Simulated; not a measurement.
# N₂ (triplet): wave-function methods side by side at distance N1–N2 = 1.529 Å, 6-31G, part 2 of 2

Gaussian basis; 6-31G, core rule «outside noble gas», up to 2 orbitals frozen. The steps go on from the part before.

### 11 CCSDTQ on UHF

File in.yaml:

```yaml
crystal:
  periodic: [false, false, false]
  atoms:
    - {symbol: N, position_ang: [0.000000, 0.000000, 0.000000]}
    - {symbol: N, position_ang: [0.000000, 0.000000, 1.529000]}
basis:
  gaussian: {orbitals: 6-31G}
magnetization: {spin_polarized: true, initial_magnetization: 2}
correlation: {method: ccsdtq, electrons: outside_noble_gas}
```

Launch:

```sh
$ dft run in.yaml --threads 1 --pin off --events-out ev --progress --plain --max-ram 2393MiB
```

Log (excerpt; [...] marks lines left out):

```text
Functional definition: HF
  name "HF"
  cite "Fock, Z. Phys. 61, 126 (1930) doi:10.1007/BF01340294"
  parent pbe
[...]
404 factors; integrals over basis functions are off by at most 2.0e-8 eV
[...]
mean field -2957.32132334 eV, -108.6795540883 hartree, gradient 8.5e-6 eV, S^2 2.840413; 17 other end points of the search recorded, 0 dependent functions left out
determinant -2957.32132334 eV, -108.6795540883 hartree, with singles and doubles -2962.07499315 eV, -108.8542482318 hartree
determinant -2955.64783913 eV, -108.6180546780 hartree, with singles and doubles -2960.40228492 eV, -108.7927773381 hartree
determinant -2955.62891417 eV, -108.6173591984 hartree, with singles and doubles -2960.80391455 eV, -108.8075369546 hartree
determinant -2954.82843962 eV, -108.5879423013 hartree, with singles and doubles -2960.82474636 eV, -108.8083025098 hartree
[...]
determinant -2954.82843962 eV, -108.5879423013 hartree, with singles and doubles -2960.84619285 eV, -108.8090906535 hartree
determinant -2953.93583566 eV, -108.5551397110 hartree, with singles and doubles -2960.60379880 eV, -108.8001828366 hartree
determinant -2953.80761718 eV, -108.5504277688 hartree, with singles and doubles -2958.12028776 eV, -108.7089154891 hartree
determinant -2955.81888894 eV, -108.6243406427 hartree, with singles and doubles -2962.12120326 eV, -108.8559464218 hartree
2 core orbitals not correlated: weight in the atoms' cores, before any rotation towards them, 1.000 or more for the frozen orbitals, at most 0.000 for the correlated occupied ones
reference -2957.32132334 eV, -108.6795540883 hartree; 6, 4 occupied and 10, 12 virtual orbitals, 404 factors
second order -3.22182525 eV of doubles, -0.00000000 eV of singles
cycle   1  -3.58893399 eV  change   -3.7e-1 eV  update   9.6e-2
[...]
cycle   5  -5.77806622 eV  change   -6.5e-8 eV  update   7.6e-8
WARN: these amplitudes may be one of several solutions (largest doubles amplitude 1.17, level shift 0.00 eV)
Total energy: -2963.09938956 eV, -108.8918941055 hartree
```

It took 84 s on 1 thread of Arm Neoverse V1, shared host; peak memory 0.35 GiB.

From the report: ⟨S²⟩ of the determinant 2.840 (pure triplet: 2.00); correlation -5.7781 eV; T1 0.114; largest double amplitude 1.17. The determinant of CCSDTQ (⟨S²⟩ 2.84) is far from a pure spin state, so its energy mixes those of several spin states; high orders of coupled cluster remove much of that, low ones don't. The report flags that the cluster equations may have other roots.

### 12 CASSCF and MRCISD+Q, 4 electrons in 4 orbitals

File in.yaml:

```yaml
crystal:
  periodic: [false, false, false]
  atoms:
    - {symbol: N, position_ang: [0.000000, 0.000000, 0.000000]}
    - {symbol: N, position_ang: [0.000000, 0.000000, 1.529000]}
basis:
  gaussian: {orbitals: 6-31G}
magnetization: {spin_polarized: false, initial_magnetization: 2}
correlation: {method: fic_mrcisd_q, electrons: outside_noble_gas, active_space: {window: {electrons: 4, orbitals: 4}}}
```

Same command.

Log (excerpt; [...] marks lines left out):

```text
Functional definition: HF
  name "HF"
  cite "Fock, Z. Phys. 61, 126 (1930) doi:10.1007/BF01340294"
  parent pbe
[...]
267 factors; integrals over basis functions are off by at most 6.4e-5 eV
[...]
mean field -2955.76215669 eV, -108.6222557710 hartree, gradient 1.5e-6 eV, S^2 2.000000; 8 other end points of the search recorded, 0 dependent functions left out
reference -2955.76215669 eV, -108.6222557710 hartree; 8, 6 occupied and 10, 12 virtual orbitals, 267 factors
state -2958.74956021 eV, -108.7320408254 hartree
contracted CI cycle   1: correlation 0.00000000 eV, 0.0000000000 hartree, residual 1.58e1 eV
contracted CI cycle   2: correlation -3.68429186 eV, -0.1353952287 hartree, residual 3.13e0 eV
contracted CI cycle   3: correlation -3.87466802 eV, -0.1423914235 hartree, residual 9.70e-1 eV
contracted CI cycle   4: correlation -3.89474523 eV, -0.1431292474 hartree, residual 3.00e-1 eV
contracted CI cycle   5: correlation -3.89672671 eV, -0.1432020652 hartree, residual 9.10e-2 eV
contracted CI cycle   6: correlation -3.89689188 eV, -0.1432081353 hartree, residual 2.77e-2 eV
contracted CI cycle   7: correlation -3.89690751 eV, -0.1432087097 hartree, residual 9.74e-3 eV
contracted CI cycle   8: correlation -3.89690938 eV, -0.1432087782 hartree, residual 3.63e-3 eV
contracted CI cycle   9: correlation -3.89690968 eV, -0.1432087892 hartree, residual 1.40e-3 eV
state -2958.74956021 eV, -108.7320408254 hartree; corrected -2962.94648401 eV, -108.8862749300 hartree
Total energy: -2962.94648401 eV, -108.8862749300 hartree
```

It took 0.57 s on 1 thread of Arm Neoverse V1, shared host.

From the report: 8 determinants; active occupations 1.33, 1.33, 0.67, 0.67.

### 13 CASSCF and NEVPT2, 4 electrons in 4 orbitals

File in.yaml:

```yaml
crystal:
  periodic: [false, false, false]
  atoms:
    - {symbol: N, position_ang: [0.000000, 0.000000, 0.000000]}
    - {symbol: N, position_ang: [0.000000, 0.000000, 1.529000]}
basis:
  gaussian: {orbitals: 6-31G}
magnetization: {spin_polarized: false, initial_magnetization: 2}
correlation: {method: sc_nevpt2, electrons: outside_noble_gas, active_space: {window: {electrons: 4, orbitals: 4}}}
```

Same command.

Log (excerpt; [...] marks lines left out):

```text
Functional definition: HF
  name "HF"
  cite "Fock, Z. Phys. 61, 126 (1930) doi:10.1007/BF01340294"
  parent pbe
[...]
267 factors; integrals over basis functions are off by at most 6.4e-5 eV
[...]
mean field -2955.76215669 eV, -108.6222557710 hartree, gradient 1.5e-6 eV, S^2 2.000000; 8 other end points of the search recorded, 0 dependent functions left out
reference -2955.76215669 eV, -108.6222557710 hartree; 8, 6 occupied and 10, 12 virtual orbitals, 267 factors
state -2958.74956021 eV, -108.7320408254 hartree
state -2958.74956021 eV, -108.7320408254 hartree; corrected -2962.27830204 eV, -108.8617196954 hartree
Total energy: -2962.27830204 eV, -108.8617196954 hartree
```

Wall time 0.21 s (1 thread of Arm Neoverse V1, shared host).

From the report: 8 determinants; active occupations 1.33, 1.33, 0.67, 0.67.

### 14 CASSCF and MRCISD+Q, 10 electrons in 8 orbitals

File in.yaml:

```yaml
crystal:
  periodic: [false, false, false]
  atoms:
    - {symbol: N, position_ang: [0.000000, 0.000000, 0.000000]}
    - {symbol: N, position_ang: [0.000000, 0.000000, 1.529000]}
basis:
  gaussian: {orbitals: 6-31G}
magnetization: {spin_polarized: false, initial_magnetization: 2}
correlation: {method: fic_mrcisd_q, electrons: outside_noble_gas, active_space: {window: {electrons: 10, orbitals: 8}, shells: [{species: "N", l: s, shell: 2}, {species: "N", l: p, shell: 2}]}}
```

Same command.

Log (excerpt; [...] marks lines left out):

```text
Functional definition: HF
  name "HF"
  cite "Fock, Z. Phys. 61, 126 (1930) doi:10.1007/BF01340294"
  parent pbe
[...]
404 factors; integrals over basis functions are off by at most 2.0e-8 eV
[...]
mean field -2955.76219018 eV, -108.6222570014 hartree, gradient 2.2e-6 eV, S^2 2.000000; 7 other end points of the search recorded, 0 dependent functions left out
reference -2955.76219018 eV, -108.6222570014 hartree; 8, 6 occupied and 10, 12 virtual orbitals, 404 factors
state -2960.71915263 eV, -108.8044220118 hartree
contracted CI cycle   1: correlation 0.00000000 eV, 0.0000000000 hartree, residual 1.28e1 eV
contracted CI cycle   2: correlation -2.19835132 eV, -0.0807879207 hartree, residual 2.40e0 eV
contracted CI cycle   3: correlation -2.27786833 eV, -0.0837101170 hartree, residual 4.60e-1 eV
contracted CI cycle   4: correlation -2.28117290 eV, -0.0838315577 hartree, residual 9.64e-2 eV
contracted CI cycle   5: correlation -2.28130513 eV, -0.0838364173 hartree, residual 2.33e-2 eV
contracted CI cycle   6: correlation -2.28131228 eV, -0.0838366798 hartree, residual 5.40e-3 eV
contracted CI cycle   7: correlation -2.28131264 eV, -0.0838366934 hartree, residual 1.05e-3 eV
state -2960.71915263 eV, -108.8044220118 hartree; corrected -2963.07861237 eV, -108.8911305579 hartree
Total energy: -2963.07861237 eV, -108.8911305579 hartree
Checks for a lower state left out: starts, orbital_swaps
```

It took 1.6 s on 1 thread of Arm Neoverse V1, shared host.

From the report: 396 determinants; active occupations 2.00, 1.99, 1.92, 1.38, 1.38, 0.63, 0.63, 0.09.

### 15 CASSCF and NEVPT2, 10 electrons in 8 orbitals

File in.yaml:

```yaml
crystal:
  periodic: [false, false, false]
  atoms:
    - {symbol: N, position_ang: [0.000000, 0.000000, 0.000000]}
    - {symbol: N, position_ang: [0.000000, 0.000000, 1.529000]}
basis:
  gaussian: {orbitals: 6-31G}
magnetization: {spin_polarized: false, initial_magnetization: 2}
correlation: {method: sc_nevpt2, electrons: outside_noble_gas, active_space: {window: {electrons: 10, orbitals: 8}, shells: [{species: "N", l: s, shell: 2}, {species: "N", l: p, shell: 2}]}}
```

Same command.

Log (excerpt; [...] marks lines left out):

```text
Functional definition: HF
  name "HF"
  cite "Fock, Z. Phys. 61, 126 (1930) doi:10.1007/BF01340294"
  parent pbe
[...]
404 factors; integrals over basis functions are off by at most 2.0e-8 eV
[...]
mean field -2955.76219018 eV, -108.6222570014 hartree, gradient 2.2e-6 eV, S^2 2.000000; 7 other end points of the search recorded, 0 dependent functions left out
reference -2955.76219018 eV, -108.6222570014 hartree; 8, 6 occupied and 10, 12 virtual orbitals, 404 factors
state -2960.71915263 eV, -108.8044220118 hartree
state -2960.71915263 eV, -108.8044220118 hartree; corrected -2962.52279799 eV, -108.8707047559 hartree
Total energy: -2962.52279799 eV, -108.8707047559 hartree
Checks for a lower state left out: starts, orbital_swaps
```

Wall time 0.96 s (1 thread of Arm Neoverse V1, shared host).

From the report: 396 determinants; active occupations 2.00, 1.99, 1.92, 1.38, 1.38, 0.63, 0.63, 0.09.

### 16 Full CI

File in.yaml:

```yaml
crystal:
  periodic: [false, false, false]
  atoms:
    - {symbol: N, position_ang: [0.000000, 0.000000, 0.000000]}
    - {symbol: N, position_ang: [0.000000, 0.000000, 1.529000]}
basis:
  gaussian: {orbitals: 6-31G}
magnetization: {spin_polarized: false, initial_magnetization: 2}
correlation: {method: fci, electrons: outside_noble_gas}
```

Same command.

Log (excerpt; [...] marks lines left out):

```text
Functional definition: HF
  name "HF"
  cite "Fock, Z. Phys. 61, 126 (1930) doi:10.1007/BF01340294"
  parent pbe
[...]
404 factors; integrals over basis functions are off by at most 2.0e-8 eV
[...]
mean field -2955.76219018 eV, -108.6222570014 hartree, gradient 2.2e-6 eV, S^2 2.000000; 7 other end points of the search recorded, 0 dependent functions left out
[...]
determinant -2955.76219018 eV, -108.6222570014 hartree, with singles and doubles -2962.12149602 eV, -108.8559571805 hartree
determinant -2954.59743007 eV, -108.5794528571 hartree, with singles and doubles -2960.80597908 eV, -108.8076128248 hartree
determinant -2955.76219018 eV, -108.6222570014 hartree, with singles and doubles -2962.29819312 eV, -108.8624506794 hartree
unrestricted determinant -2957.32132334 eV, -108.6795540882 hartree, S^2 2.8404
2 core orbitals not correlated: weight in the atoms' cores, before any rotation towards them, 1.000 or more for the frozen orbitals, at most 0.000 for the correlated occupied ones
reference -2955.76219018 eV, -108.6222570014 hartree; 6, 4 occupied and 10, 12 virtual orbitals, 404 factors
state -2963.10069309 eV, -108.8919420093 hartree
Total energy: -2963.10069309 eV, -108.8919420093 hartree
```

It took 33 s on 1 thread of Arm Neoverse V1, shared host; peak memory 0.26 GiB.

From the report: 2,388,528 determinants, symmetry B1u.

### 17 Natural occupations

Natural occupations of the FCI state about the gap (report; correlated orbitals 1 to 10): 1.985, 1.974, 1.912, 1.379, 1.379, 0.614, 0.614, 0.088, 0.013, 0.010. The count of effectively unpaired electrons, Σ n²(2 − n)², is 2.98; a single determinant of this spin has 2.

### 18 The ladder

The yardstick is full CI for this spin, exact in this basis with these frozen cores. Rows without a time are mean-field rows or come out of runs for another level: lower rungs of the coupled-cluster runs, CASSCF and MRCISD of the multireference runs, or the Hartree-Fock search.

```csv
method,energy from the lowest ROHF (kcal/mol),from FCI (kcal/mol),time
ROHF,0.00,+169.23,
UHF,-35.95,+133.28,
RMP2,-140.57,+28.66,
UMP2,-110.25,+58.98,
CISD,-137.56,+31.67,1.1 s
RCCSD,-150.73,+18.50,
UCCSD,-152.56,+16.67,
RCCSD(T),-163.71,+5.52,1.1 s
UCCSD(T),-164.75,+4.48,1.6 s
BCCD(T),-163.94,+5.29,1.2 s
RCCSDT,-167.89,+1.34,
UCCSDT,-169.01,+0.22,
CISDTQ,-167.85,+1.38,9.5 s
RCCSDT(Q),-171.52,-2.29,4.3 s
UCCSDT(Q),-171.90,-2.67,4.8 s
RCCSDTQ,-169.09,+0.14,44 s
UCCSDTQ,-169.20,+0.03,84 s
CASSCF pair,-68.89,+100.34,
NEVPT2 pair,-150.27,+18.96,0.21 s
MRCISD pair,-158.76,+10.47,
MRCISD+Q pair,-165.67,+3.56,0.57 s
CASSCF valence,-114.31,+54.92,
NEVPT2 valence,-155.90,+13.33,0.96 s
MRCISD valence,-166.92,+2.31,
MRCISD+Q valence,-168.72,+0.51,1.6 s
FCI,-169.23,0,33 s
```

Among the levels timed on like hardware and quicker than the yardstick, those that no quicker one beats, quickest first: NEVPT2 pair (0.21 s, +18.96 kcal/mol); MRCISD+Q pair (0.57 s, +3.56 kcal/mol); MRCISD+Q valence (1.6 s, +0.51 kcal/mol).


### 19 Results

This closing draws on all 2 parts.

| quantity | value |
| --- | --- |
| FCI from the ROHF energy | -7.3385 eV |
| RMP2 from FCI | +28.66 kcal/mol |
| UMP2 from FCI | +58.98 kcal/mol |
| RCCSD from FCI | +18.50 kcal/mol |
| RCCSD(T) from FCI | +5.52 kcal/mol |
| UCCSD(T) from FCI | +4.48 kcal/mol |
| RCCSDT(Q) from FCI | -2.29 kcal/mol |
| UCCSDT(Q) from FCI | -2.67 kcal/mol |
| NEVPT2 pair from FCI | +18.96 kcal/mol |
| MRCISD+Q pair from FCI | +3.56 kcal/mol |
| NEVPT2 valence from FCI | +13.33 kcal/mol |
| levels within 1 kcal/mol (43 meV) | UCCSDT, RCCSDTQ, UCCSDTQ, MRCISD+Q valence |
| T1 diagnostic | 0.021 |
| effectively unpaired electrons | 2.98 |

In words: RCCSD(T) misses by +5.52 kcal/mol, 3.3 % of the correlation energy. CCSD(T) misses by +5.52 kcal/mol on the restricted determinant and by +4.48 kcal/mol on the unrestricted one; the two need not hold the same state or core. With 3.0 effectively unpaired electrons against 2 the state is strongly multireference. Of the multireference levels listed MRCISD+Q valence comes nearest in total energy (+0.51 kcal/mol), which doesn't show that its space is the better one. These misses are within one basis, not against nature; the frozen cores of restricted and unrestricted runs differ, which can shift their rows.

Levels on UHF freeze UHF's core orbitals, full CI those of ROHF, so the U rows can settle a little off it for that reason alone.

With open shells the CI space here admits some higher excitations, so it is larger than plain CISD.

Huber and Herzberg's tables give the ground state of this molecule as 1Σg+; the runs here treat another spin state.

MRCISD+Q valence reaches 0.51 kcal/mol from the reference in 1.6 s, where FCI took 33 s; the quickest level in the cost chart, NEVPT2 pair, takes 0.21 s and misses by 18.96 kcal/mol.
